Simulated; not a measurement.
**Property card for K**

K:
```xyz
1
Lattice="-2.6728 2.6728 2.6728 2.6728 -2.6728 2.6728 2.6728 2.6728 -2.6728" Properties=species:S:1:pos:R:3 pbc="T T T"
K      0.0000     0.0000     0.0000
```

Space group Im-3m (No. 229), bcc (W type); conventional cell a = 5.3456 Å, b = 5.3456 Å, c = 5.3456 Å, α = 90.00°, β = 90.00°, γ = 90.00°.

Method: the unnamed program at the r²SCAN level (PAW). Geometry: relaxed at this level of theory. Other levels are named where they apply.

### Cell and energy

```yaml
volume_per_atom: 76.37 Å³
density: 0.85 g/cm³
```

### Electronic structure

```yaml
electronic_character: metallic (no gap)
Density of states at the Fermi level: 0.74 states/eV per atom (mean over ±0.08 eV)
```

Measured values beside these (the calculation is for a static lattice, so differences also hold thermal and zero-point effects unless the basis says static lattice):

| quantity | measured | r²SCAN | basis and source |
|---|---|---|---|
| a (Å) | 5.212 | 5.346 | static lattice; 0 K; as given in Gábor I. Csonka, John P. Perdew, Adrienn Ruzsinszky et al., Physical Review B (2009), arXiv:0903.4037 |

The r²SCAN relaxation kept the symmetry of its start.

Potentials: the earlier of the program's two PAW sets. The files were generated under PBE; for other functionals the program regenerates the frozen cores, and for LDA and PBEsol the local potential too.
